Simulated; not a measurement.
At an interface, nitrogen moves towards the element that binds it most strongly. Formation energy per nitrogen atom ranks the binary nitrides, and the reference for it cancels in every difference.

β-Si3N4 serves as the reference. Reaction per N atom: the row's nitride plus the reference's other element gives the reference nitride plus the row's element.

Levels of theory (unnamed code with an older set of its potentials): ΔH_f: r²SCAN, 0 K, against the elements in the same set-up, no fitted corrections; the partner's electronegativity: pymatgen's element table.

No claim is made that these are known or stable phases: Ta2N (P-31m, hP9). Spin–orbit coupling is left out unless named. No other phase of the formula is at hand at the same level beside Ta2N (P-31m, hP9). ΔH_f counts from the lowest computed solid of each element, oxygen or nitrogen as a molecular crystal: Hf (P6_3/mmc), N (Pa-3), Si (Fd-3m), Ta (Im-3m), Y (P6_3/mmc), Zr (P6_3/mmc).

```tsv
crystal	ΔH_f (eV/atom)	atoms per N	electronegativity of the partner (Pauling)	measured ΔH_f (eV/atom)
ZrN (rock salt)	−1.932	2.000	1.33	−1.89
YN (rock salt)	−1.970	2.000	1.22	−1.55
HfN (rock salt)	−1.868	2.000	1.30	−1.94
β-Si3N4, reference	−1.271	1.750	1.90	–
Ta2N (P-31m, hP9)	−1.031	3.000	1.50	–
```

Model: energy per N = ΔH_f × atoms per N; reaction energy = reference − row (positive: the row is not reduced).

### Question
Work out energy per N and reaction energy for ZrN.

### Answer

- energy per N: −1.932 × 2.000 = −3.864 eV
- reaction energy: (−2.224) − (−3.864) = 1.64 eV

### Question
Rank all rows by reaction energy, most stable first.

### Answer
The same steps for every row:

```csv
crystal,energy per N (eV),reaction energy (eV)
ZrN (rock salt),−3.864,1.64
YN (rock salt),−3.940,1.72
HfN (rock salt),−3.736,1.51
"β-Si3N4, reference",−2.224,0.00
"Ta2N (P-31m, hP9)",−3.093,0.87
```

By reaction energy (most stable first): YN (1.72 ± 0.084) ≈ ZrN (1.64 ± 0.084), HfN (1.51 ± 0.084), Ta2N (P-31m, hP9) (0.87 ± 0.12), β-Si3N4 (0.00 ± 0.074). The ± follows from allowances picked for this note (ΔH_f 0.04 eV/atom, 0.025 eV on the figure itself), carried to first order and added in quadrature, each row's own inputs moving alone; ≈ joins neighbours closer than their two ± added in quadrature. On this figure 4 of 4 candidates do clearly better than the reference.

Not reduced by the reference's element: ZrN, YN, HfN, Ta2N (P-31m, hP9) (the elements of such rows can in turn scavenge nitrogen from β-Si3N4). Reduced: none.

ΔH_f, computed minus measured: ZrN −0.04 eV/atom, YN −0.42 eV/atom, HfN +0.07 eV/atom. The miss passes 2.5 times the allowance (10 % at least for gaps, and where none is set) for YN; the cause may lie in the method, in the phase or state computed, or in the measured entry. First-placed YN is among the rows that miss most.

Lower nitrides of the row's element, ternary and intermetallic products and entropy are ignored and can undo a positive result. Uncorrected formation energies carry the functional's error for the molecule, which cancels in the reaction energy. Phases over 50 meV/atom above the lowest one at hand were not drawn (by r²SCAN where it compared them, else by the largest value; a layered or molecular lowest phase counts only with a dispersion term); other phases could lie lower still. The rows are a sample and no shortlist: familiar crystals first, some related and some not, whatever their agreement with measurement; tables with many equal figures were not kept. Limits of the draw: ΔH_f under −0.1 eV/atom; for ΔH_f, runs without a dispersion term, no Mn, and elements whose lowest cell is their usual one. As a rule kept out of such tables: 4f compounds, open-shell compounds run without a Hubbard term, cells found unstable in the tests at hand, cells close to a higher symmetry, and runs set to a pressure or over 12 % in volume from the crystal's fullest run. A dash marks a value that is not given here.

A measured value of the kinds listed is shown where the reference table holds a checked lead value of that kind for the structure, not marked there as doubtful, approximate or recalled, whatever its agreement with ours; values from the Materials Project, the COD, web pages and sources after 2024 are not used, and direct gaps only where our runs find the gap direct. Sources of the measured entries: ZrN ΔH_f (room temperature; 298 K), YN ΔH_f (room temperature; 298 K), HfN ΔH_f (room temperature; 298 K), as given in Friedrich et al. 2024, arXiv:2310.18187. Differences from them hold thermal and zero-point effects unless the basis says static lattice.
